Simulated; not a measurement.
Ge (diamond): measured values beside static-lattice DFT from the program (plane waves, PAW), each functional on its own relaxed cell.

Basis and source of the measured values:
- a, V: static lattice; 0 K; static lattice: zero-point anharmonic expansion removed; as given in Daniel Mejia-Rodriguez, S. B. Trickey, Physical review. B. (2018), arXiv:1807.09216
- B₀: static lattice; 0 K; low-temperature value with the zero-point effect removed; as given in arXiv:2110.11888
- gap: static lattice; measured zero-point renormalisation of 52 meV added back; as given in Anna Miglio, Véronique Brousseau-Couture, Emile Godbout et al., npj Computational Materials (2020), arXiv:2011.12765

| quantity | measured | HSE06 |
|---|---|---|
| a (Å) | 5.644 | 5.683 |
| V (Å³/atom) | 22.47 | 22.95 |
| B₀ (GPa) | 77.3 | 73.1 |
| gap (eV) | 0.79 | 0.73 |

Errors where the measurement is reduced to the static lattice: a: HSE06 0.7 %; V: HSE06 2.1 %; B₀: HSE06 -5.4 %; gap: HSE06 -8.3 %.

The cell was relaxed under the symmetry of its start. Spin–orbit coupling is left out of the calculation but is present in the measured gap. It would raise the valence band top and lower the HSE06 gap further, by an amount comparable to the miss shown, so the gap's error here is not the functional's alone. The measured gap is indirect, from Γ to L. On the HSE06 cell, which is larger than the measured one, the conduction minima at Γ and L lie close together and the lowest is probably at Γ, so the two gaps may not belong to the same transition.

Potentials: the later of the program's two PAW sets.

The program is a plane-wave DFT code.
